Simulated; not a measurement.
# HClF (doublet): inputs that go wrong at distance Cl1–H2 along a hydrogen transfer = 1.279 Å

2 inputs are run for HClF (doublet) as typed; the log has to tell whether the result can be used and what must change.

The runs use an electronic-structure code, Gaussian basis; the settings change from run to run.

5 further runs of the same task are left out: 3 that didn't finish, 2 set aside as unsound or not needed.

## (1) The geometry

The geometry derives from fragments relaxed apart (PBE0/def2-TZVP) and kept rigid, so it is no stationary point. A hydrogen atom is moved between rigid fragments.

3 atoms, charge 0, spin multiplicity 2.

Atoms are counted from 1 here; the program's logs count them from 0.

Bond lengths: Cl1–H2 1.279 Å, H2–F3 1.170 Å. Angles: Cl1–H2–F3 180.0°.

## (2) Attempt 1

Input file in.yaml:

```yaml
crystal:
  periodic: [false, false, false]
  atoms:
    - {symbol: Cl, position_ang: [0.000000, 0.000000, -1.242600]}
    - {symbol: H, position_ang: [0.000000, 0.000000, 0.036200]}
    - {symbol: F, position_ang: [0.000000, 0.000000, 1.206400]}
basis:
  gaussian: {orbitals: 6-31G}
magnetization: {spin_polarized: false, initial_magnetization: 1}
correlation: {method: ccsdt_q_b, electrons: all}
scf: {lower_state_search: full}
scf: {max_iter: 3}
```

Command:

```
$ dft run in.yaml --threads 1 --pin off --events-out ev --progress --plain --max-ram 2393MiB
```

The log of the run:

```text
Error: YAML parse error: error: line 12 column 1: duplicate mapping key: scf, set DuplicateKeyPolicy in Options if acceptable
  --> <input>:12:1
   |
10 | correlation: {method: ccsdt_q_b, electrons: all}
11 | scf: {lower_state_search: full}
12 | scf: {max_iter: 3}
   | ^ duplicate mapping key: scf, set DuplicateKeyPolicy in Options if acceptable
```

It took 0.03 s on 1 thread of Arm Neoverse V1, shared host.

What is wrong: Nothing was computed: the input was turned down at the start. It says: «line 12 column 1: duplicate mapping key: scf, set DuplicateKeyPolicy in Options if acceptable» The same key is given twice at one level. The cure: merge the two into one block.

## (3) Attempt 2

Input file in.yaml:

```yaml
crystal:
  periodic: [false, false, false]
  atoms:
    - {symbol: Cl, position_ang: [0.000000, 0.000000, -2.348141]}
    - {symbol: H, position_ang: [0.000000, 0.000000, 0.068407]}
    - {symbol: F, position_ang: [0.000000, 0.000000, 2.279734]}
basis:
  gaussian: {orbitals: 6-31G}
magnetization: {spin_polarized: false, initial_magnetization: 1}
correlation: {method: fic_mrcisd_q, electrons: outside_noble_gas, active_space: {window: {electrons: 3, orbitals: 7}}}
```

The command is unchanged.

The log of the run, cut to the lines that bear on the results:

```text
Functional definition: HF
  name "HF"
  cite "Fock, Z. Phys. 61, 126 (1930) doi:10.1007/BF01340294"
  parent pbe
[...]
250 factors; integrals over basis functions are off by at most 2.2e-4 eV
[...]
mean field -15217.61278827 eV, -559.2369551006 hartree, gradient 2.3e-6 eV, S^2 0.750000; 10 other end points of the search recorded, 0 dependent functions left out
reference -15217.61278827 eV, -559.2369551006 hartree; 14, 13 occupied and 10, 11 virtual orbitals, 250 factors
state -15219.85626830 eV, -559.3194014707 hartree
contracted CI cycle   1: correlation 0.00000000 eV, 0.0000000000 hartree, residual 1.81e1 eV
contracted CI cycle   2: correlation -3.04616479 eV, -0.1119444912 hartree, residual 2.71e0 eV
contracted CI cycle   3: correlation -3.13847305 eV, -0.1153367573 hartree, residual 5.18e-1 eV
contracted CI cycle   4: correlation -3.14226768 eV, -0.1154762072 hartree, residual 1.16e-1 eV
[...]
contracted CI cycle   3: correlation -3.13864521 eV, -0.1153430841 hartree, residual 6.24e-1 eV
contracted CI cycle   4: correlation -3.14398799 eV, -0.1155394276 hartree, residual 1.60e-1 eV
contracted CI cycle   5: correlation -3.14439933 eV, -0.1155545439 hartree, residual 4.53e-2 eV
contracted CI cycle   6: correlation -3.14443033 eV, -0.1155556832 hartree, residual 1.35e-2 eV
contracted CI cycle   7: correlation -3.14443344 eV, -0.1155557975 hartree, residual 4.61e-3 eV
contracted CI cycle   8: correlation -3.14443375 eV, -0.1155558090 hartree, residual 1.31e-3 eV
state -15219.82572316 eV, -559.3182789577 hartree; corrected -15223.08334787 eV, -559.4379944578 hartree
state -15219.85626830 eV, -559.3194014707 hartree; corrected -15223.11025113 eV, -559.4389831342 hartree
the orbitals are reached from a further start. From the first start the search ends at -15219.82570704 eV, -559.3182783652 hartree
WARN: 3 active orbitals are nearly empty or full. The corrections depend on them more than the energy does, and are more stable in an active space without them
Total energy: -15223.11025113 eV, -559.4389831342 hartree
```

It took 7 s on 1 thread of Arm Neoverse V1, shared host.

What is wrong: The run converged, which proves nothing about the input. The coordinates are scaled by the bohr-ångström factor. The shortest distance is 2.21 Å, against 1.17 Å in the geometry of step 1. Its energy belongs to another geometry. Cure: restore the coordinates in ångström.

## (4) How the runs ended

```
attempt                     level      ended                                                   cause    time
      1  CCSDT(Q)/B on ROHF/6-31G    refused                the same key is given twice at one level  0.03 s
      2       MRCISD+Q(3,7)/6-31G  converged  the coordinates are scaled by the bohr-ångström factor     7 s
```

1 refused, 1 converged. The input that converges on a wrong geometry or spin is the dangerous one: no error points at it, so geometry and ⟨S²⟩ have to be checked.
